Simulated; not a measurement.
## Energy ranking of ZrGa3 structures

Level of theory: DFT r2SCAN, scalar-relativistic, plane waves, PAW. All cells share a 500 eV cutoff and Γ-centred k meshes spaced at most 0.3 Å⁻¹ (0.19 for metals, 2π included).

These are static lattice energies at zero pressure. Larger cells and other orderings weren't all tried, so the list isn't exhaustive. The k mesh leaves about 4 meV/atom of noise in metals. No run is spin-polarised.

```
#       started from       space group  atoms  V (Å³/atom)  ΔE (meV/atom)  gap on mesh (eV)  rattle test
1      database cell  I4/mmm (No. 139)      8         17.0              0              0.00            -
2      database cell  I4/mmm (No. 139)      4         17.2             11              0.00            -
3  Cu3Au (L1_2) type   Pm-3m (No. 221)      4         17.1             42              0.00      returns
```

The lowest structure: Space group I4/mmm (No. 139), tetragonal, a = 3.953 Å, c = 17.456 Å. Zr is coordinated by 8 Ga at 2.80–2.86 Å and 4 Ga at 3.03 Å; Ga on Wyckoff site c (2 atoms of the primitive cell) has 8 Ga at 2.80–2.92 Å and 4 Zr at 2.86 Å; Ga on Wyckoff site d (2 atoms of the primitive cell) is coordinated by 4 Ga at 2.80 Å, 4 Ga at 2.97 Å and 4 Zr at 3.03 Å; Ga on Wyckoff site e (2 atoms of the primitive cell) has 4 Zr at 2.80 Å and 8 Ga at 2.92–2.97 Å. Its energy against the elements is -0.52 eV/atom. The zero of energy is the lowest elemental structures computed at the same level; no fitted shifts are applied.

Space group I4/mmm (No. 139). a = 3.953 Å, b = 3.953 Å, c = 17.456 Å, α = 90.00°, β = 90.00°, γ = 90.00°
```json
{"atom": "Zr", "site": "4e", "symmetry": "4mm", "x": "0.5000", "y": "0.5000", "z": "0.3816"}
{"atom": "Ga", "site": "4c", "symmetry": "mmm.", "x": "0.5000", "y": "0.0000", "z": "0.0000"}
{"atom": "Ga", "site": "4d", "symmetry": "-4m2", "x": "0.0000", "y": "0.5000", "z": "0.2500"}
{"atom": "Ga", "site": "4e", "symmetry": "4mm", "x": "0.5000", "y": "0.5000", "z": "0.1232"}
```

The second: Space group I4/mmm (No. 139), tetragonal, a = 3.883 Å, c = 9.122 Å. Zr is coordinated by 4 Ga at 2.75 Å and 8 Ga at 3.00 Å; around Ga on Wyckoff site b (1 atom of the primitive cell) lie 4 Zr at 2.75 Å and 8 Ga at 3.00 Å; Ga on Wyckoff site d (2 atoms of the primitive cell) has 4 Ga at 2.75 Å, 4 Ga at 3.00 Å and 4 Zr at 3.00 Å.

Timing: 8 of the runs behind this (inputs of 2 to 8 atoms) needed 20 s to 7.7 min of wall time each (median 2 min), on 1 to 4 threads of Arm Neoverse V2 or Intel Xeon 6975P-C (Granite Rapids), where recorded. Some hosts were shared with other jobs. The program was a development build.
